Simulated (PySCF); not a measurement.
# PN: bond curves at several levels of theory

Aim: find the lowest electronic state of PN, scan its bond at several levels of theory, and get bond length, wavenumber and dissociation energy from each curve.

The runs use PySCF 2.14.0; P 6-311G(d,p), N 6-311G(d,p), no relativity.

## (1) The job

Settings of the job:

```
atoms                         : P, N
charge                        : 0
basis                         : P 6-311G(d,p), N 6-311G(d,p)
Hamiltonian                   : no relativity
basis functions               : 44
electrons treated             : 22
masses in u                   : 30.9738, 14.0031
levels                        : PBE0, PBE, r²SCAN, LDA, B2PLYP, BHandHLYP, CAM-B3LYP, HF, MP2, SCS-MP2, CCSD, CCSD(T)
grid                          : 80 radial by 434 angular points
occupations                   : held fixed by the projection of orbital angular momentum
dissociation limit            : P + N, each in its ground configuration
starting distance in angstrom : 1.720
values of 2S to try           : 0, 2, 4
```

The run is started by

```
$ OMP_NUM_THREADS=1 python dia.py task.json out
```

The runs that follow: PBE0 along the bond; Excited determinants; PBE; r²SCAN (meta-GGA); LDA (local density); B2PLYP (double hybrid); BHandHLYP; CAM-B3LYP (range-separated hybrid); RHF; Adding correlation.

Before running it: what results should come out? Wanted: for each run, Re; ωe; De; μ.

As calculated:

Lowest PBE0 solution found, without spin–orbit coupling: ¹Σ⁺ (singlet), closed shell. State 2 has its PBE0 minimum 3.25 eV higher. State 3 has its PBE0 minimum 4.71 eV higher. The other levels ran on the lowest alone.

```
      level    Re (Å)  ωe (cm⁻¹)  De (eV)  μ (D)
        RHF     1.451       1600     1.43  -3.10
    RHF-MP2     1.527       1179     5.86    n/a
RHF-SCS-MP2     1.520       1219     5.79    n/a
   RHF-CCSD     1.493       1386     4.96    n/a
RHF-CCSD(T)     1.505       1329     5.38    n/a
        LDA     1.495       1365     7.49  -2.64
        PBE     1.506       1333     6.52  -2.51
     r²SCAN     1.493       1388     5.74  -2.62
       PBE0     1.485       1428     5.72  -2.69
  BHandHLYP     1.468       1499     5.12  -2.91
  CAM-B3LYP     1.477       1458     5.89  -2.82
     B2PLYP     1.504       1303     6.05  -2.88
   measured  1.490866    1337.24      n/a    n/a
```

De is counted to P + N in their ground configurations. A positive dipole means P(−)N(+).

Measured values: Huber and Herzberg, Constants of Diatomic Molecules, 1979.

Differences from the measured constants:

```
      level  Re (mÅ)  ωe (%)
        RHF      -40   +19.7
    RHF-MP2      +36   -11.8
RHF-SCS-MP2      +29    -8.9
   RHF-CCSD       +3    +3.6
RHF-CCSD(T)      +14    -0.6
        LDA       +4    +2.1
        PBE      +16    -0.3
     r²SCAN       +2    +3.8
       PBE0       -6    +6.8
  BHandHLYP      -23   +12.1
  CAM-B3LYP      -14    +9.1
     B2PLYP      +14    -2.6
```

**Reading.** Judged by the measured constants: best bond length r²SCAN (+2 mÅ), worst RHF (-40 mÅ); best wavenumber PBE (-0.3 %), worst RHF (+19.7 %). Hartree–Fock makes the bond too short and too stiff against this reference, as it mostly does. In a basis this small the correlated methods are far from their limit, so the ranking is that of method and basis together. Of the levels with a De here, RHF gives the least (1.43 eV) and LDA the most (7.49 eV). Between 1.76 and 1.87 Å the unrestricted PBE0 solution breaks spin symmetry (⟨S²⟩ = 1.01 at the latter), the first sign of the atoms' own spins.

Correlated steps freeze 6 core orbitals. B2PLYP dipoles, levels and charges come from its SCF part alone.

**Sources of the measured values.**

From Huber and Herzberg, Constants of Diatomic Molecules, 1979, for the gas: bond length Re 1.49087 Å; harmonic wavenumber ωe 1337.24 cm⁻¹.
